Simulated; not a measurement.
PbCl₂ (Pnma, No. 62) was calculated with dielectric-dependent PBE hybrid (plane waves, PAW).

Run with plane-wave cutoff 460 eV, 6×4×4 k mesh (along the axes of the cell as run), Fermi–Dirac smearing 0.01 eV, scalar-relativistic PAW data made under PBE.

Cell (measured lattice):

```yaml
crystal:
  lattice:
    - [4.53420, 0.00000, 0.00000]
    - [0.00000, 7.62040, 0.00000]
    - [0.00000, 0.00000, 9.04520]
  atoms:
    - { symbol: Pb, position: [0.25000, 0.73770, 0.59590] }
    - { symbol: Pb, position: [0.25000, 0.23770, 0.90410] }
    - { symbol: Pb, position: [0.75000, 0.26230, 0.40410] }
    - { symbol: Pb, position: [0.75000, 0.76230, 0.09590] }
    - { symbol: Cl, position: [0.25000, 0.62500, 0.92170] }
    - { symbol: Cl, position: [0.25000, 0.12500, 0.57830] }
    - { symbol: Cl, position: [0.75000, 0.37500, 0.07830] }
    - { symbol: Cl, position: [0.75000, 0.87500, 0.42170] }
    - { symbol: Cl, position: [0.25000, 0.52020, 0.33700] }
    - { symbol: Cl, position: [0.25000, 0.02020, 0.16300] }
    - { symbol: Cl, position: [0.75000, 0.47980, 0.66300] }
    - { symbol: Cl, position: [0.75000, 0.97980, 0.83700] }
```

Question: What does this level give for the band gap, smallest direct gap on the k points sampled and Γ–Γ gap?

Answer: 
- band gap: 5.03 eV
- smallest direct gap on the k points sampled: 5.23 eV
- Γ–Γ gap: 5.74 eV

Measured, for comparison: band gap 4.86 eV (temperature not stated, not corrected to a static lattice; as tabulated in Jishi et al. (2016), arXiv:1606.03425).

Note: cell and atoms aren't relaxed at this level (largest force component 0.50 eV/Å, pressure 1.0 GPa).

Spin–orbit coupling is not included; with these elements it can move the gap by several tenths of an eV or more.

Computed values are for the static lattice.

Computing time: very roughly 50 core-minutes.

The program is a code for electronic structure.
